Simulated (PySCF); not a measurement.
**BH⁺ with other numerical set-ups**

The method stays; parts of the set-up, such as the basis or the Hamiltonian, are changed.

Method: each script names its method and basis; program: PySCF 2.14.0.

2 further runs of the same task are left out: 2 that didn't finish.

### 1 Starting geometry

BH⁺: 2 atoms, charge 1, spin multiplicity 2.

Bond lengths: B1–H2 1.420 Å.

### 2 The run that the others are compared with

input.py

```python
from pyscf import gto, dft, tdscf

mol = gto.M(
    atom='B 0 0 0; H 0 0 1.42',
    basis='sbkjc',
    ecp={'B': 'sbkjc'},
    charge=1,
    spin=1,
    symmetry=True,
    verbose=4,
)
mf = dft.UKS(mol, xc='tpssh')
mf.kernel()
td = tdscf.TDA(mf)
td.nstates = 4
td.kernel()
td.analyze(verbose=3)
mf.dip_moment()
print('orbital energies (hartree):', [e[max(0, n-3):n+3].round(4) for e, n in zip(mf.mo_energy, mol.nelec)])
```

Started as:

```
$ python input.py
```

The log of this run is left out.

Base result: E(SCF) = -2.872390 Eh, 8 cycles, ⟨S²⟩ = 0.761, excitations 4.03, 4.03, 7.45, 7.69 eV.

The bond length is a typed value, not an optimised one. The dipole of an ion depends on the origin.

### 3 Def2-svpd (core potential off)

Edit 1 changes basis set: sbkjc → def2-svpd; core potential: on → off. The core potential changes with it: totals don't compare.

Edit input.py of step 2 so:

```diff
@@ -4,4 +4,3 @@
     atom='B 0 0 0; H 0 0 1.42',
-    basis='sbkjc',
-    ecp={'B': 'sbkjc'},
+    basis='def2-svpd',
     charge=1,
@@ -16,3 +15,3 @@
 td.kernel()
-td.analyze(verbose=3)
+td.analyze()
 mf.dip_moment()
```

Started as:

```
$ python input.py
```

Standard output:

```text
[lines on the frontier levels of each cycle are left out]
PySCF version 2.14.0

[INPUT] verbose = 4
[INPUT] num. atoms = 2
[INPUT] num. electrons = 5
[INPUT] charge = 1
[INPUT] spin (= nelec alpha-beta = 2S) = 1
[INPUT] symmetry True subgroup None
[INPUT] Mole.unit = angstrom
[INPUT] Symbol           X                Y                Z      unit          X                Y                Z       unit  Magmom
[INPUT]  1 B      0.000000000000   0.000000000000   0.000000000000 AA    0.000000000000   0.000000000000   0.000000000000 Bohr   0.0
[INPUT]  2 H      0.000000000000   0.000000000000   1.420000000000 AA    0.000000000000   0.000000000000   2.683411096882 Bohr   0.0

nuclear repulsion = 1.8633000384507
point group symmetry = Coov
symmetry origin: [0.         0.         0.44723518]
symmetry axis x: [1. 0. 0.]
symmetry axis y: [0. 1. 0.]
symmetry axis z: [0. 0. 1.]
num. orbitals of irrep A1 = 12
num. orbitals of irrep E1x = 6
num. orbitals of irrep E1y = 6
num. orbitals of irrep E2x = 2
num. orbitals of irrep E2y = 2
number of shells = 12
number of NR pGTOs = 40
number of NR cGTOs = 28
basis = def2-svpd
ecp = {}

******** <class 'pyscf.dft.uks_symm.SymAdaptedUKS'> ********
method = SymAdaptedUKS
initial guess = minao
damping factor = 0
level_shift factor = 0
DIIS = <class 'pyscf.scf.diis.CDIIS'>
diis_start_cycle = 1
diis_space = 8
diis_damp = 0
SCF conv_tol = 1e-09
SCF conv_tol_grad = None
SCF max_cycles = 50
direct_scf = True
direct_scf_tol = 1e-13
number electrons alpha = 3  beta = 2
XC library pyscf.dft.libxc version 7.0.0
    S. Lehtola, C. Steigemann, M. J.T. Oliveira, and M. A.L. Marques.,  SoftwareX 7, 1–5 (2018)
XC functionals = tpssh
    V. N. Staroverov, G. E. Scuseria, J. Tao, and J. P. Perdew.,  J. Chem. Phys. 119, 12129 (2003)
radial grids:
    Treutler-Ahlrichs [JCP 102, 346 (1995); DOI:10.1063/1.469408] (M4) radial grids

becke partition: Becke, JCP 88, 2547 (1988); DOI:10.1063/1.454033
pruning grids: <function nwchem_prune>
grids dens level: 3
symmetrized grids: True
atomic radii adjust function: <function treutler_atomic_radii_adjust>
small_rho_cutoff = 0
Freeze 0 electrons in irreps []
    5 free electrons in irreps A1 E1x E1y E2x E2y
Set gradient conv threshold to 3.16228e-05
tot grids = 23856
init E= -25.1216892350961

cycle= 1 E= -24.8673815140117  delta_E= 0.254  |g|= 0.176  |ddm|= 0.772
cycle= 2 E= -24.9048252300476  delta_E= -0.0374  |g|= 0.0629  |ddm|= 0.567
cycle= 3 E= -24.9093246552295  delta_E= -0.0045  |g|= 0.0135  |ddm|= 0.172
cycle= 4 E= -24.9095174465105  delta_E= -0.000193  |g|= 0.00346  |ddm|= 0.0412
cycle= 5 E= -24.9095347706336  delta_E= -1.73e-05  |g|= 0.00124  |ddm|= 0.00858
cycle= 6 E= -24.9095376528619  delta_E= -2.88e-06  |g|= 0.000303  |ddm|= 0.00379
cycle= 7 E= -24.909537889402  delta_E= -2.37e-07  |g|= 5.53e-05  |ddm|= 0.0012
cycle= 8 E= -24.9095378972118  delta_E= -7.81e-09  |g|= 4.86e-06  |ddm|= 0.000249
cycle= 9 E= -24.9095378972381  delta_E= -2.63e-11  |g|= 3.2e-07  |ddm|= 1.47e-05
Extra cycle  E= -24.9095378972383  delta_E= -1.14e-13  |g|= 1.14e-07  |ddm|= 5.04e-07
converged SCF energy = -24.9095378972383  <S^2> = 0.75867496  2S+1 = 2.0086562

******** <class 'pyscf.tdscf.uks.TDA'> for <class 'pyscf.dft.uks_symm.SymAdaptedUKS'> ********
nstates = 4
deg_eia_thresh = 1.000e-03
wfnsym = None
conv_tol = 1e-05
eigh lindep = 1e-12
eigh level_shift = 0
eigh max_cycle = 100

Excitation energies (eV)
[3.68097686 3.68097686 6.78767105 6.78767105]

** Excitation energies and oscillator strengths **
Excited State   1:  E1x      3.68098 eV    336.82 nm  f=0.0113
       3a ->    4a     -0.99021
       2b ->    4b      0.13131
Excited State   2:  E1y      3.68098 eV    336.82 nm  f=0.0113
       3a ->    5a     -0.99021
       2b ->    5b      0.13131
Excited State   3:  E1y      6.78767 eV    182.66 nm  f=0.0013
       2a ->    5a     -0.66413
       2b ->    5b      0.73622
Excited State   4:  E1x      6.78767 eV    182.66 nm  f=0.0013
       2a ->    4a      0.66413
       2b ->    4b     -0.73622

** Transition electric dipole moments (AU) **
state          X           Y           Z        Dip. S.      Osc.
  1         0.3541      0.0000     -0.0000      0.1254      0.0113
  2         0.0000      0.3541     -0.0000      0.1254      0.0113
  3         0.0000     -0.0881      0.0000      0.0078      0.0013
  4         0.0881     -0.0000     -0.0000      0.0078      0.0013

** Transition velocity dipole moments (imaginary part, AU) **
state          X           Y           Z        Dip. S.      Osc.
  1         0.0314      0.0000     -0.0000      0.0010      0.0049
  2         0.0000      0.0314     -0.0000      0.0010      0.0049
  3         0.0000     -0.0087      0.0000      0.0001      0.0002
  4         0.0087     -0.0000     -0.0000      0.0001      0.0002

** Transition magnetic dipole moments (imaginary part, AU) **
state          X           Y           Z
  1         0.0000      0.9431      0.0000
  2        -0.9431     -0.0000     -0.0000
  3        -0.0093      0.0000     -0.0000
  4        -0.0000     -0.0093      0.0000

WARN: System has nonzero charge 1; the dipole moment is origin-dependent.
Location of origin: [0. 0. 0.]

Dipole moment(X, Y, Z, Debye):  0.00000,  0.00000,  1.26439
orbital energies (hartree): [array([-7.2391, -0.792 , -0.631 , -0.4401, -0.4401, -0.2201]), array([-7.2254, -0.7568, -0.4847, -0.4071, -0.4071])]
```

Run time: 9.3 s. Hardware: 1 thread, shared host.

This run: E(SCF) = -24.909538 Eh, 9 cycles, ⟨S²⟩ = 0.759, excitations 3.68, 3.68, 6.79, 6.79 eV.

Spectrum from the printed roots.

excitation energy (eV) (relative intensity): 3.68 (100), 6.79 (12)

### 4 Sto-3g (core potential off)

Edit 2 changes basis set: sbkjc → sto-3g; core potential: on → off. The core potential changes with it: totals don't compare.

Edit input.py of step 2 so:

```diff
@@ -4,4 +4,3 @@
     atom='B 0 0 0; H 0 0 1.42',
-    basis='sbkjc',
-    ecp={'B': 'sbkjc'},
+    basis='sto-3g',
     charge=1,
@@ -16,3 +15,3 @@
 td.kernel()
-td.analyze(verbose=3)
+td.analyze()
 mf.dip_moment()
```

Started as:

```
$ python input.py
```

Standard output:

```text
[lines on the frontier levels of each cycle are left out]
[... 19 set-up lines left out, the same as in an earlier log ...]
num. orbitals of irrep A1 = 4
num. orbitals of irrep E1x = 1
num. orbitals of irrep E1y = 1
number of shells = 4
number of NR pGTOs = 18
number of NR cGTOs = 6
basis = sto-3g
[... 31 set-up lines left out, the same as in an earlier log ...]
    5 free electrons in irreps A1 E1x E1y
[... 2 set-up lines left out, the same as in an earlier log ...]
init E= -24.7569770965735

cycle= 1 E= -24.6180851756057  delta_E= 0.139  |g|= 0.132  |ddm|= 1.07
cycle= 2 E= -24.6344984640588  delta_E= -0.0164  |g|= 0.0585  |ddm|= 0.421
cycle= 3 E= -24.6391189453182  delta_E= -0.00462  |g|= 0.00713  |ddm|= 0.147
cycle= 4 E= -24.6391977786516  delta_E= -7.88e-05  |g|= 0.00146  |ddm|= 0.0229
cycle= 5 E= -24.6392025267481  delta_E= -4.75e-06  |g|= 0.000588  |ddm|= 0.00435
cycle= 6 E= -24.6392036801816  delta_E= -1.15e-06  |g|= 2.14e-05  |ddm|= 0.00362
cycle= 7 E= -24.6392036809783  delta_E= -7.97e-10  |g|= 2.27e-06  |ddm|= 7.97e-05
Extra cycle  E= -24.6392036809857  delta_E= -7.37e-12  |g|= 1.31e-06  |ddm|= 9.45e-06
converged SCF energy = -24.6392036809857  <S^2> = 0.75759066  2S+1 = 2.0075763

******** <class 'pyscf.tdscf.uks.TDA'> for <class 'pyscf.dft.uks_symm.SymAdaptedUKS'> ********
nstates = 4
deg_eia_thresh = 1.000e-03
wfnsym = None
conv_tol = 1e-05
eigh lindep = 1e-12
eigh level_shift = 0
eigh max_cycle = 100

Excitation energies (eV)
[3.99568917 3.99568917 7.31989908 7.31989908]

** Excitation energies and oscillator strengths **
Excited State   1:  E1x      3.99569 eV    310.29 nm  f=0.0106
       3a ->    4a     -0.98840
       2b ->    4b     -0.15179
Excited State   2:  E1y      3.99569 eV    310.29 nm  f=0.0106
       3a ->    5a     -0.98840
       2b ->    5b     -0.15179
Excited State   3:  E1x      7.31990 eV    169.38 nm  f=0.0002
       2a ->    4a      0.70233
       3a ->    4a      0.11157
       2b ->    4b     -0.70306
Excited State   4:  E1y      7.31990 eV    169.38 nm  f=0.0002
       2a ->    5a     -0.70233
       3a ->    5a     -0.11157
       2b ->    5b      0.70306

** Transition electric dipole moments (AU) **
state          X           Y           Z        Dip. S.      Osc.
  1         0.3288      0.0000      0.0000      0.1081      0.0106
  2        -0.0000      0.3288      0.0000      0.1081      0.0106
  3        -0.0299      0.0000      0.0000      0.0009      0.0002
  4         0.0000      0.0299     -0.0000      0.0009      0.0002

** Transition velocity dipole moments (imaginary part, AU) **
state          X           Y           Z        Dip. S.      Osc.
  1         0.0514      0.0000      0.0000      0.0026      0.0120
  2        -0.0000      0.0514      0.0000      0.0026      0.0120
  3        -0.0025      0.0000      0.0000      0.0000      0.0000
  4         0.0000      0.0025     -0.0000      0.0000      0.0000

** Transition magnetic dipole moments (imaginary part, AU) **
state          X           Y           Z
  1         0.0000      0.9089     -0.0000
  2        -0.9089      0.0000     -0.0000
  3         0.0000     -0.0070     -0.0000
  4        -0.0070     -0.0000     -0.0000

WARN: System has nonzero charge 1; the dipole moment is origin-dependent.
Location of origin: [0. 0. 0.]

Dipole moment(X, Y, Z, Debye):  0.00000,  0.00000,  1.01656
orbital energies (hartree): [array([-7.0555, -0.7788, -0.6122, -0.405 , -0.405 , -0.1017]), array([-7.0413, -0.7451, -0.4578, -0.3673, -0.3673])]
```

Wall time 1.5 s (1 thread, shared host).

Outcome: E(SCF) = -24.639204 Eh, 7 cycles, ⟨S²⟩ = 0.758, excitations 4.00, 4.00, 7.32, 7.32 eV.

The absorption lines that the run found.

excitation energy (eV) (relative intensity): 4.00 (100), 7.32 (2)

### 5 Cc-pvtz (core potential off)

Edit 3 changes basis set: sbkjc → cc-pvtz; core potential: on → off. The core potential changes with it: totals don't compare.

Edit input.py of step 2 so:

```diff
@@ -4,4 +4,3 @@
     atom='B 0 0 0; H 0 0 1.42',
-    basis='sbkjc',
-    ecp={'B': 'sbkjc'},
+    basis='cc-pvtz',
     charge=1,
@@ -16,3 +15,3 @@
 td.kernel()
-td.analyze(verbose=3)
+td.analyze()
 mf.dip_moment()
```

Started as:

```
$ python input.py
```

Standard output:

```text
[lines on the frontier levels of each cycle are left out]
[... 19 set-up lines left out, the same as in an earlier log ...]
num. orbitals of irrep A1 = 16
num. orbitals of irrep E1x = 9
num. orbitals of irrep E1y = 9
num. orbitals of irrep E2x = 4
num. orbitals of irrep E2y = 4
num. orbitals of irrep E3x = 1
num. orbitals of irrep E3y = 1
number of shells = 15
number of NR pGTOs = 58
number of NR cGTOs = 44
basis = cc-pvtz
[... 31 set-up lines left out, the same as in an earlier log ...]
    5 free electrons in irreps A1 E1x E1y E2x E2y E3x E3y
[... 2 set-up lines left out, the same as in an earlier log ...]
init E= -25.150889149461

cycle= 1 E= -24.8954858717541  delta_E= 0.255  |g|= 0.179  |ddm|= 0.577
cycle= 2 E= -24.9315041916437  delta_E= -0.036  |g|= 0.0715  |ddm|= 0.422
cycle= 3 E= -24.9360338569903  delta_E= -0.00453  |g|= 0.015  |ddm|= 0.0809
cycle= 4 E= -24.9362352798394  delta_E= -0.000201  |g|= 0.00449  |ddm|= 0.021
cycle= 5 E= -24.9362567264047  delta_E= -2.14e-05  |g|= 0.00146  |ddm|= 0.0067
cycle= 6 E= -24.9362595766341  delta_E= -2.85e-06  |g|= 0.000408  |ddm|= 0.00251
cycle= 7 E= -24.9362598884819  delta_E= -3.12e-07  |g|= 7.51e-05  |ddm|= 0.000935
cycle= 8 E= -24.9362599015348  delta_E= -1.31e-08  |g|= 7.89e-06  |ddm|= 0.000199
cycle= 9 E= -24.9362599016832  delta_E= -1.48e-10  |g|= 5.23e-07  |ddm|= 2.3e-05
Extra cycle  E= -24.9362599016835  delta_E= -3.06e-13  |g|= 1.99e-07  |ddm|= 7.89e-07
converged SCF energy = -24.9362599016835  <S^2> = 0.75976718  2S+1 = 2.0097434

******** <class 'pyscf.tdscf.uks.TDA'> for <class 'pyscf.dft.uks_symm.SymAdaptedUKS'> ********
nstates = 4
deg_eia_thresh = 1.000e-03
wfnsym = None
conv_tol = 1e-05
eigh lindep = 1e-12
eigh level_shift = 0
eigh max_cycle = 100

Excitation energies (eV)
[3.74710323 3.74710323 6.90731221 6.90731221]

** Excitation energies and oscillator strengths **
Excited State   1:  ???      3.74710 eV    330.88 nm  f=0.0107
       3a ->    4a     -0.99001
       2b ->    4b     -0.13218
Excited State   2:  ???      3.74710 eV    330.88 nm  f=0.0107
       3a ->    5a     -0.99001
       2b ->    5b     -0.13218
Excited State   3:  ???      6.90731 eV    179.50 nm  f=0.0018
       2a ->    5a     -0.65460
       2b ->    5b      0.74327
Excited State   4:  ???      6.90731 eV    179.50 nm  f=0.0018
       2a ->    4a     -0.65460
       2b ->    4b      0.74327

** Transition electric dipole moments (AU) **
state          X           Y           Z        Dip. S.      Osc.
  1         0.3411     -0.0000     -0.0000      0.1164      0.0107
  2        -0.0000      0.3411      0.0000      0.1164      0.0107
  3         0.0000      0.1042      0.0000      0.0109      0.0018
  4         0.1042      0.0000     -0.0000      0.0109      0.0018

** Transition velocity dipole moments (imaginary part, AU) **
state          X           Y           Z        Dip. S.      Osc.
  1         0.0240      0.0000     -0.0000      0.0006      0.0028
  2        -0.0000      0.0240      0.0000      0.0006      0.0028
  3         0.0000      0.0095      0.0000      0.0001      0.0002
  4         0.0095      0.0000     -0.0000      0.0001      0.0002

** Transition magnetic dipole moments (imaginary part, AU) **
state          X           Y           Z
  1        -0.0000      0.9430      0.0000
  2        -0.9430      0.0000      0.0000
  3         0.0099     -0.0000      0.0000
  4        -0.0000     -0.0099     -0.0000

WARN: System has nonzero charge 1; the dipole moment is origin-dependent.
Location of origin: [0. 0. 0.]

Dipole moment(X, Y, Z, Debye):  0.00000,  0.00000,  1.27875
orbital energies (hartree): [array([-7.2314, -0.797 , -0.6313, -0.4378, -0.4378, -0.2219]), array([-7.2186, -0.7599, -0.4822, -0.4057, -0.4057])]
```

Run time: 19 s. Hardware: 1 thread, shared host.

This run: E(SCF) = -24.936260 Eh, 9 cycles, ⟨S²⟩ = 0.760, excitations 3.75, 3.75, 6.91, 6.91 eV.

Spectrum from the printed roots.

```json
{"excitation energy (eV)": "3.75", "relative intensity": "100"}
{"excitation energy (eV)": "6.91", "relative intensity": "17"}
```

### 6 Comparison

```csv
run,E(SCF) (hartree),from base (eV),cycles,"gap, α spin (eV)",functions,after the SCF
base,-2.872390,0,8,5.80,10,lowest root found 4.03 eV
def2-svpd (core potential off),-24.909538,not comparable,9,5.19,28,lowest root found 3.68 eV
sto-3g (core potential off),-24.639204,not comparable,7,5.64,6,lowest root found 4.00 eV
cc-pvtz (core potential off),-24.936260,not comparable,9,5.27,44,lowest root found 3.75 eV
```

Wall time on 1 thread, shared host, start-up included: base 2 s; def2-svpd (core potential off) 9.3 s; sto-3g (core potential off) 1.5 s; cc-pvtz (core potential off) 19 s.

The dearest run is “cc-pvtz (core potential off)”, at 19 s against 2 s.
